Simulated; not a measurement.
According to r²SCAN+D4 (plane waves, PAW), InSe in the hexagonal phase (P6_3/mmc; In on 4f, Se on 4f) relaxes to a = 4.027 Å, c = 17.059 Å. In has 3 nearest neighbours from 2.65 Å (trigonal pyramidal); Se has 3 nearest neighbours from 2.65 Å (trigonal pyramidal). Its formation energy from the elements is -0.67 eV/atom, with no fitted shifts.

It is gapped at this level: 0.89 eV (direct). The valence maximum lies at Γ and the conduction minimum at Γ. HSE06 on the same cell gives 1.21 eV. Gap from r²SCAN+D4 with spin–orbit coupling: 0.86 eV. The electron mass is 0.094, 0.14, 0.14 mₑ (principal values). The hole mass is 0.087, 1.8, 1.8 mₑ (principal values).

The bulk modulus is 21.2 GPa. Bader charges are In +0.77, Se -0.77 e.

Measured, for comparison: gap (eV) 1.17 [temperature not stated; as given in Sangtae Kim, Miso Lee, Changho Hong et al., Scientific Data (2020), doi:10.1038/s41597-020-00723-8] against 0.89 (0.86 with spin–orbit coupling); HSE06 1.21. The calculation is for a static lattice.

The r²SCAN+D4 relaxation kept the symmetry of its start. The references are the lowest solids computed at this level, not always the standard phases. Scalar-relativistic: spin–orbit coupling is off unless named, which matters more the heavier the elements.

Potentials: the later of the program's two PAW sets.
